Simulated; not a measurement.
# B2H (doublet): one geometry, many settings at scale of all distances = 1.751

What do other methods and options give for B2H (doublet) at this geometry, and how long do they take?

Computed with an electronic-structure code, Gaussian basis. Level: the settings change from run to run.

11 further runs of the same task are left out: 9 that didn't finish, 2 set aside as unsound or not needed.

## 1. The geometry

The geometry derives from a PBE0/def2-TZVP stationary point (not a proven minimum). All distances are scaled together.

3 atoms, charge 0, spin multiplicity 2.

Atoms are counted from 1 here; the program's logs count them from 0.

No contacts short enough for the rule that draws bonds.

## 2. CCSD/6-31G

Input file in.yaml:

```yaml
crystal:
  periodic: [false, false, false]
  atoms:
    - {symbol: B, position_ang: [0.000000, 0.000000, 0.201521]}
    - {symbol: B, position_ang: [0.000000, 0.000000, -2.464747]}
    - {symbol: H, position_ang: [0.000000, 0.000000, 2.263226]}
basis:
  gaussian: {orbitals: 6-31G}
magnetization: {spin_polarized: false, initial_magnetization: 1}
hamiltonian: {xc: {name: PBE0}}
correlation: {method: ccsd, electrons: outside_noble_gas}
```

Run with:

```bash
$ dft run in.yaml --threads 1 --pin off --events-out ev --progress --plain --max-ram 2393MiB
```

Output (excerpt; [...] marks lines left out):

```text
Functional definition: PBE0
  name "PBE0"
  cite "Adamo & Barone, J. Chem. Phys. 110, 6158 (1999) doi:10.1063/1.478522"
  cite "Perdew, Burke & Ernzerhof, Phys. Rev. Lett. 77, 3865 (1996) doi:10.1103/PhysRevLett.77.3865"
  parent pbe
[...]
284 factors; integrals over basis functions are off by at most 1.9e-4 eV
[...]
mean field -1354.96607003 eV, -49.7940846447 hartree, gradient 1.2e-6 eV, S^2 0.750000; 5 other end points of the search recorded, 0 dependent functions left out
unrestricted determinant -1348.61896692 eV, -49.5608329075 hartree, S^2 1.3565
2 core orbitals not correlated: weight in the atoms' cores, before any rotation towards them, 1.000 or more for the frozen orbitals, at most 0.000 for the correlated occupied ones
reference -1347.50262118 eV, -49.5198079584 hartree; 4, 3 occupied and 14, 15 virtual orbitals, 284 factors
second order -2.75857651 eV of doubles, -0.25365285 eV of singles
cycle   1  -3.42809154 eV  change   -7.8e-1 eV  update   1.1e-1
[...]
cycle  19  -4.26998857 eV  change    2.0e-6 eV  update   2.2e-6
WARN: the results are in doubt because among natural orbitals full CI differs from the method by -0.224 eV
Total energy: -1351.77260975 eV, -49.6767271441 hartree
In doubt: among natural orbitals full CI differs from the method by -0.224 eV
```

Wall time 1.1 s (1 thread of Arm Neoverse V1, shared host).

From the report: correlation -4.2700 eV; T1 0.045; largest double amplitude 0.19. The orbitals are Kohn-Sham ones, so correlation energy and T1 don't compare with those on Hartree-Fock orbitals. The program marks this result as in doubt; its last lines say why.

## 3. MP2 on UHF/6-31G

Input file in.yaml:

```yaml
crystal:
  periodic: [false, false, false]
  atoms:
    - {symbol: B, position_ang: [0.000000, 0.000000, 0.201521]}
    - {symbol: B, position_ang: [0.000000, 0.000000, -2.464747]}
    - {symbol: H, position_ang: [0.000000, 0.000000, 2.263226]}
basis:
  gaussian: {orbitals: 6-31G}
magnetization: {spin_polarized: true, initial_magnetization: 1}
correlation: {method: mp2, electrons: all}
accuracy: high
scf: {lower_state_search: light}
output: {forces: true}
```

The command is unchanged.

Output (excerpt; [...] marks lines left out):

```text
Functional definition: HF
  name "HF"
  cite "Fock, Z. Phys. 61, 126 (1930) doi:10.1007/BF01340294"
  parent pbe
[...]
459 factors; integrals over basis functions are off by at most 4.3e-9 eV
[...]
mean field -1348.61900115 eV, -49.5608341655 hartree, gradient 2.0e-8 eV, S^2 1.356526; 29 other end points of the search recorded, 0 dependent functions left out
reference -1348.61900115 eV, -49.5608341655 hartree; 6, 5 occupied and 14, 15 virtual orbitals, 459 factors
second order -1.64171294 eV of doubles, -0.00000000 eV of singles
[...]
Total energy: -1350.26071409 eV, -49.6211660033 hartree
Atom 0 at     0.000000     0.000000     0.201521 Å, force     0.000000     0.000000     1.435661 eV/Å
Atom 1 at     0.000000     0.000000    -2.464747 Å, force     0.000000    -0.000000     0.475706 eV/Å
Atom 2 at     0.000000     0.000000     2.263226 Å, force    -0.000000    -0.000000    -1.911367 eV/Å
Dipole moment:     0.000000     0.000000     0.050035 e Å
```

Wall time 0.72 s (1 thread of Arm Neoverse V1, shared host).

From the report: ⟨S²⟩ of the determinant 1.357 (pure doublet: 0.75). The determinant is far from a pure spin state, so its energy mixes those of several spin states (harmless only where they are near-degenerate, as at dissociation).

## 4. MRCISD+Q(relaxed)(5,4)/6-31G

Input file in.yaml:

```yaml
crystal:
  periodic: [false, false, false]
  atoms:
    - {symbol: B, position_ang: [0.000000, 0.000000, 0.201521]}
    - {symbol: B, position_ang: [0.000000, 0.000000, -2.464747]}
    - {symbol: H, position_ang: [0.000000, 0.000000, 2.263226]}
basis:
  gaussian: {orbitals: 6-31G}
magnetization: {spin_polarized: false, initial_magnetization: 1}
hamiltonian: {pseudopotentials: {relativity: none}}
correlation: {method: fic_mrcisd_q_relaxed, electrons: all, active_space: {window: {electrons: 5, orbitals: 4}}}
```

Launched as before.

Output:

```text
Functional definition: HF
  name "HF"
  cite "Fock, Z. Phys. 61, 126 (1930) doi:10.1007/BF01340294"
  parent pbe
  exchange = exact_x
  correlation = 0
284 factors; integrals over basis functions are off by at most 1.9e-4 eV
mean field evaluation 1: about -1345.9978 eV, gradient 1.2e1 eV
mean field evaluation 2: about -1345.9985 eV, gradient 1.2e1 eV
mean field evaluation 4: about -1347.8940 eV, gradient 2.7e0 eV
mean field evaluation 8: about -1348.2147 eV, gradient 2.4e-1 eV
mean field evaluation 16: about -1344.5254 eV, gradient 5.9e0 eV
mean field evaluation 32: about -1347.5042 eV, gradient 3.1e-4 eV
mean field evaluation 64: about -1346.2476 eV, gradient 2.2e0 eV
mean field evaluation 96: about -1347.5042 eV, gradient 1.9e-6 eV
mean field -1348.21781428 eV, -49.5460908198 hartree, gradient 1.8e-6 eV, S^2 0.750000; 12 other end points of the search recorded, 0 dependent functions left out
reference -1348.21781428 eV, -49.5460908198 hartree; 6, 5 occupied and 14, 15 virtual orbitals, 284 factors
state -1349.38508077 eV, -49.5889870721 hartree
contracted CI cycle   1: correlation 0.00000000 eV, 0.0000000000 hartree, residual 9.00e0 eV
contracted CI cycle   2: correlation -2.14768504 eV, -0.0789259696 hartree, residual 3.58e0 eV
contracted CI cycle   3: correlation -2.37507444 eV, -0.0872823758 hartree, residual 1.36e0 eV
contracted CI cycle   4: correlation -2.42416110 eV, -0.0890862774 hartree, residual 8.07e-1 eV
contracted CI cycle   5: correlation -2.43972340 eV, -0.0896581813 hartree, residual 4.35e-1 eV
contracted CI cycle   6: correlation -2.44717535 eV, -0.0899320355 hartree, residual 3.80e-1 eV
contracted CI cycle   7: correlation -2.45241360 eV, -0.0901245375 hartree, residual 2.96e-1 eV
contracted CI cycle   8: correlation -2.45448728 eV, -0.0902007437 hartree, residual 1.56e-1 eV
contracted CI cycle   9: correlation -2.45523747 eV, -0.0902283128 hartree, residual 1.01e-1 eV
contracted CI cycle  10: correlation -2.45543638 eV, -0.0902356227 hartree, residual 4.02e-2 eV
contracted CI cycle  11: correlation -2.45547353 eV, -0.0902369877 hartree, residual 2.04e-2 eV
contracted CI cycle  12: correlation -2.45548421 eV, -0.0902373804 hartree, residual 1.25e-2 eV
contracted CI cycle  13: correlation -2.45548828 eV, -0.0902375300 hartree, residual 7.16e-3 eV
contracted CI cycle  14: correlation -2.45548974 eV, -0.0902375834 hartree, residual 4.18e-3 eV
contracted CI cycle  15: correlation -2.45549017 eV, -0.0902375992 hartree, residual 2.30e-3 eV
contracted CI cycle  16: correlation -2.45549029 eV, -0.0902376039 hartree, residual 1.25e-3 eV
state -1349.38508077 eV, -49.5889870721 hartree; corrected -1352.19311034 eV, -49.6921802557 hartree
state -1348.72678523 eV, -49.5647951573 hartree
contracted CI cycle   1: correlation -0.00000000 eV, -0.0000000000 hartree, residual 9.62e0 eV
contracted CI cycle   2: correlation -2.58324819 eV, -0.0949326199 hartree, residual 3.70e0 eV
contracted CI cycle   3: correlation -2.87196174 eV, -0.1055426473 hartree, residual 1.48e0 eV
contracted CI cycle   4: correlation -2.91594872 eV, -0.1071591391 hartree, residual 6.22e-1 eV
contracted CI cycle   5: correlation -2.92812432 eV, -0.1076065840 hartree, residual 4.22e-1 eV
contracted CI cycle   6: correlation -2.93314282 eV, -0.1077910104 hartree, residual 2.58e-1 eV
contracted CI cycle   7: correlation -2.93525035 eV, -0.1078684607 hartree, residual 1.65e-1 eV
contracted CI cycle   8: correlation -2.93614069 eV, -0.1079011803 hartree, residual 1.13e-1 eV
contracted CI cycle   9: correlation -2.93644607 eV, -0.1079124026 hartree, residual 4.73e-2 eV
contracted CI cycle  10: correlation -2.93650876 eV, -0.1079147066 hartree, residual 2.75e-2 eV
contracted CI cycle  11: correlation -2.93653028 eV, -0.1079154972 hartree, residual 1.50e-2 eV
contracted CI cycle  12: correlation -2.93653647 eV, -0.1079157250 hartree, residual 7.33e-3 eV
contracted CI cycle  13: correlation -2.93653765 eV, -0.1079157682 hartree, residual 2.73e-3 eV
contracted CI cycle  14: correlation -2.93653782 eV, -0.1079157743 hartree, residual 1.17e-3 eV
state -1348.72678523 eV, -49.5647951573 hartree; corrected -1352.16372710 eV, -49.6911004413 hartree
state -1349.38508077 eV, -49.5889870721 hartree; corrected -1352.19311034 eV, -49.6921802557 hartree
state -1348.51876096 eV, -49.5571504064 hartree
contracted CI cycle   1: correlation 0.00000000 eV, 0.0000000000 hartree, residual 9.56e0 eV
contracted CI cycle   2: correlation -2.46573434 eV, -0.0906140657 hartree, residual 3.30e0 eV
contracted CI cycle   3: correlation -2.76666805 eV, -0.1016731755 hartree, residual 1.42e0 eV
contracted CI cycle   4: correlation -2.82387485 eV, -0.1037754867 hartree, residual 7.89e-1 eV
contracted CI cycle   5: correlation -2.84831021 eV, -0.1046734695 hartree, residual 5.82e-1 eV
contracted CI cycle   6: correlation -2.86768823 eV, -0.1053855986 hartree, residual 5.43e-1 eV
contracted CI cycle   7: correlation -2.87909248 eV, -0.1058046971 hartree, residual 3.44e-1 eV
contracted CI cycle   8: correlation -2.88253509 eV, -0.1059312107 hartree, residual 1.75e-1 eV
contracted CI cycle   9: correlation -2.88346295 eV, -0.1059653090 hartree, residual 1.00e-1 eV
contracted CI cycle  10: correlation -2.88377917 eV, -0.1059769297 hartree, residual 5.35e-2 eV
contracted CI cycle  11: correlation -2.88385489 eV, -0.1059797125 hartree, residual 2.40e-2 eV
contracted CI cycle  12: correlation -2.88386991 eV, -0.1059802643 hartree, residual 1.15e-2 eV
contracted CI cycle  13: correlation -2.88387362 eV, -0.1059804008 hartree, residual 5.38e-3 eV
contracted CI cycle  14: correlation -2.88387446 eV, -0.1059804315 hartree, residual 2.53e-3 eV
contracted CI cycle  15: correlation -2.88387464 eV, -0.1059804383 hartree, residual 1.39e-3 eV
state -1348.51876096 eV, -49.5571504064 hartree; corrected -1352.01771184 eV, -49.6857344797 hartree
state -1349.38508077 eV, -49.5889870721 hartree; corrected -1352.19311034 eV, -49.6921802557 hartree
Total energy: -1352.19311034 eV, -49.6921802557 hartree
```

It took 1.8 s on 1 thread of Arm Neoverse V1, shared host.

From the report: 12 determinants; active occupations 2.00, 1.84, 1.00, 0.17.

[end of part 1 of 3]
